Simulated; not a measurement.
System: fcc Cu. Method: r²SCAN (PAW).

Settings: plane-wave cutoff 600 eV, 30×30×30 k mesh, Fermi–Dirac smearing of a width set by the program, no spin polarisation, scalar-relativistic PAW data made under PBE.

Cell (relaxed at this level):

```cif
data_Cu4
_chemical_formula_sum 'Cu4'
_space_group_name_H-M_alt 'Fm-3m'
_space_group_IT_number 225
_space_group_name_Hall '-F 4 2 3'
_cell_length_a 3.57674
_cell_length_b 3.57674
_cell_length_c 3.57674
_cell_angle_alpha 90.000
_cell_angle_beta 90.000
_cell_angle_gamma 90.000
loop_
_atom_site_label
_atom_site_type_symbol
_atom_site_symmetry_multiplicity
_atom_site_Wyckoff_symbol
_atom_site_fract_x
_atom_site_fract_y
_atom_site_fract_z
_atom_site_occupancy
Cu1 Cu 4 a 0.00000 0.00000 0.00000 1
```
(The calculation used a cell of 1 atom; values per cell refer to that cell.)

### Question
Predict the elastic constant C11, Poisson ratio, elastic constant C12 and elastic constant C44.

### Answer

- elastic constant C11 = 202 GPa
- Poisson ratio = 0.338
- elastic constant C12 = 143 GPa
- elastic constant C44 = 93.7 GPa

Measured, for comparison: elastic constant C11 176 GPa, elastic constant C12 125 GPa, elastic constant C44 81.8 GPa (0 K, extrapolated to 0 K; zero-point effects included; as tabulated in Malica and Corso (2021), arXiv:2109.00459). Computed (rounded) less measured: elastic constant C11 +15 %, elastic constant C12 +14 %, elastic constant C44 +15 %.

Elastic constants are with the ions relaxed.

Static lattice: no zero-point or thermal effects.

It cost around 10 core-minutes (rough) of CPU time.

The program is a first-principles code.
